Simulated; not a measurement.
According to r²SCAN+D4 (plane waves, PAW), Ni in the fcc (Cu type) structure (Fm-3m) relaxes to a = 3.470 Å. Ni has 12 nearest neighbours from 2.45 Å (cuboctahedral).

Electronic character: metallic (no gap). The magnetic state found is ferromagnetic. The net moment is 0.75 μB per atom.

Measured, for comparison: a (Å) 3.508 [static lattice; 0 K; as given in Daniel Mejia-Rodriguez, S. B. Trickey, Physical review. B. (2018), arXiv:1807.09216] against 3.470. The calculation is for a static lattice.

The r²SCAN+D4 relaxation kept the symmetry of its start. Spin order of the final state: ferromagnetic, chosen from 3 collinear starts compared on coarse meshes (ties went to the first, and starts can fall back to one state), not a proven ground state. Textbook magnetic order: ferromagnetic. Other orbital occupations within this spin state were not tried. For itinerant 3d metals, meta-GGAs of the SCAN family and hybrids are commonly reported to give too large moments. The pairwise dispersion correction was not fitted to metals.

Potentials: the earlier of the program's two PAW sets. The files were generated under PBE; for other functionals the program regenerates the frozen cores, and for LDA and PBEsol the local potential too.
